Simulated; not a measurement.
**Question.** BeTe (zinc blende, F-43m) is relaxed with LDA (plane waves, PAW). What lattice parameters of the conventional cell result?

**Answer.** a = 5.554 Å.

**Question.** Is it a metal or does it have a gap at this level?

**Answer.** A gap of 1.79 eV, indirect.

Measured, for comparison: gap (eV) 2.80 [temperature not stated; as given in arXiv:1807.05623] against 1.79 (no spin–orbit coupling); a (Å) 5.626 [temperature not stated; as given in Fabio Bernardini, Maria Peressi, Vincenzo Fiorentini, Physical review. B, Condensed matter (2000), arXiv:cond-mat/0007180] against 5.554. The calculation is for a static lattice.

The cell was relaxed with LDA under the symmetry of its start; of distortions, only those at the zone centre were tested. Scalar-relativistic: spin–orbit coupling is off unless named, which matters more the heavier the elements.

Potentials: the later of the program's two PAW sets.
